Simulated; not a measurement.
# SiH2 (singlet): inputs that go wrong at scale of all distances = 1.102

3 inputs are run for SiH2 (singlet) as typed; the log has to tell whether the result can be used and what must change.

Method: the settings change from run to run; program: unnamed code, Gaussian basis.

16 further runs of the same task are left out: 2 for a mislabelled method, 10 that didn't finish, 4 set aside as unsound or not needed.

## Step 1: What is computed

The geometry derives from a PBE0/def2-TZVP stationary point (not a proven minimum). All distances are scaled together.

3 atoms, charge 0, spin multiplicity 1.

Atoms are counted from 1 here; the program's logs count them from 0.

Bond lengths: Si1–H2 1.681 Å, Si1–H3 1.681 Å. Angles: H2–Si1–H3 91.2°.

## Step 2: Attempt 1

Contents of in.yaml:

```yaml
crystal:
  periodic: [false, false, false]
  atoms:
    - {symbol: Si, position_ang: [0.000000, -0.078768, 0.000000]}
    - {symbol: H, position_ang: [0.000000, 1.097401, -1.201193]}
    - {symbol: H, position_ang: [0.000000, 1.097401, 1.201193]}
basis:
  gaussian: {orbitals: "6-31G*", point_charges: [{charge: -0.50, position_ang: [3.695, 0.427, -0.649]}]}
correlation: {active_space: {window: {electrons: 2, orbitals: 2}, states: [{multiplicity: 1, weights: [1, 1, 1, 1]}, {multiplicity: 3, weights: [1]}]}}
```

On the command line:

```sh
> dft run in.yaml --threads 1 --pin off --events-out ev --progress --plain --max-ram 2393MiB
```

The log of the run:

```text
Functional definition: HF
  name "HF"
  cite "Fock, Z. Phys. 61, 126 (1930) doi:10.1007/BF01340294"
  parent pbe
  exchange = exact_x
  correlation = 0
382 factors; integrals over basis functions are off by at most 9.3e-8 eV
mean field evaluation 1: about -7890.7751 eV, gradient 6.7e0 eV
mean field evaluation 2: about -7890.7764 eV, gradient 6.7e0 eV
mean field evaluation 4: about -7891.0627 eV, gradient 4.5e-1 eV
mean field evaluation 8: about -7891.0645 eV, gradient 1.7e-6 eV
mean field -7891.06451332 eV, -289.9912721089 hartree, gradient 2.2e-6 eV, S^2 0.000000; 0 other end points of the search recorded, 0 dependent functions left out
reference -7891.06451332 eV, -289.9912721089 hartree; 8, 8 occupied and 15, 15 virtual orbitals, 382 factors
Error: 4 states are sought, and the space of determinants holds 3 states of this symmetry and spin
```

Run time: 0.12 s. Hardware: 1 thread of Arm Neoverse V1, shared host.

What is wrong: The run stopped with an error. It says: «4 states are sought, and the space of determinants holds 3 states of this symmetry and spin». Cure: ask for fewer states or enlarge the space.

## Step 3: Attempt 2

Contents of in.yaml:

```yaml
crystal:
  periodic: [false, false, false]
  atoms:
    - {symbol: Si, position_ang: [0.000000, -0.078768, 0.000000]}
    - {symbol: H, position_ang: [0.000000, 1.097401, -1.201193]}
    - {symbol: H, position_ang: [0.000000, 1.097401, 1.201193]}
basis:
  gaussian: {orbitals: "6-31G*"}
magnetization: {spin_polarized: false}
correlation: {method: mp2, frozen_orbitals: {Si: 9}}
scf: {omitted_lower_state_checks: [cluster_reference]}
```

Launched as before.

The log of the run:

```text
Functional definition: HF
  name "HF"
  cite "Fock, Z. Phys. 61, 126 (1930) doi:10.1007/BF01340294"
  parent pbe
  exchange = exact_x
  correlation = 0
these checks for a lower state are left out or cut short: cluster_reference
Error: "frozen_orbitals" has no count for H
```

Run time: 0.03 s. Hardware: 1 thread of Arm Neoverse V1, shared host.

**Diagnosis.** The run was refused. The frozen-orbital counts are incomplete or too large. Cure: leave frozen_orbitals out, or give each element a count that its core has.

## Step 4: Attempt 3

Contents of in.yaml:

```yaml
crystal:
  periodic: [false, false, false]
  atoms:
    - {symbol: Si, position_ang: [0.000000, -0.078768, 0.000000]}
    - {symbol: H, position_ang: [0.000000, 1.097401, -1.201193]}
    - {symbol: H, position_ang: [0.000000, 1.097401, 1.201193]}
basis:
  gaussian: {orbitals: aug-cc-pVDZ}
magnetization: {spin_polarized: true, initial_magnetization: 0}
correlation: {method: ccsdt_q_b, electrons: outside_noble_gas}
scf: {omitted_lower_state_checks: [cluster_reference]}
frozen_core: true
output: {forces: true}
```

The command is unchanged.

The log of the run:

```text
Error: YAML parse error: error: line 12 column 1: unknown field `frozen_core`, expected one of crystal, accuracy, basis, kpoints, hamiltonian, magnetization, projection, total_charge, correlation, batch, efield, external_charges, scf, relax, neb, saddle, md, ramp, phonons, dielectric, real_time, elastic, magnetic_configurations, gw, evaluate, workflow, output, checkpoint, execution
  --> <input>:12:1
   |
10 | correlation: {method: ccsdt_q_b, electrons: outside_noble_gas}
11 | scf: {omitted_lower_state_checks: [cluster_reference]}
12 | frozen_core: true
   | ^ unknown field `frozen_core`, expected one of crystal, accuracy, basis, kpoints, hamiltonian, magnetization, projection, total_charge, correlation, batch, efield, external_charges, scf, relax, neb, saddle, md, ramp, phonons, dielectric, real_time, elastic, magnetic_configurations, gw, evaluate, workflow, output, checkpoint, execution
13 | output: {forces: true}
   |
```

It took 0.03 s on 1 thread of Arm Neoverse V1, shared host.

Diagnosis: The run was refused. The input holds a key that the program doesn't read here. Fix: remove it or spell it as the reference does.

## Step 5: How the runs ended

```csv
attempt,level,ended,cause,time
1,"CASSCF(2,2)/6-31G*",stopped by an error,"4 states are sought, and the space of determinants holds 3 states of this symmetry and spin",0.12 s
2,MP2 on RHF/6-31G*,refused,the frozen-orbital counts are incomplete or too large,0.03 s
3,CCSDT(Q)/B on UHF/aug-cc-pVDZ,refused,the input holds a key that the program doesn't read here,0.03 s
```

1 stopped by an error, 2 refused.
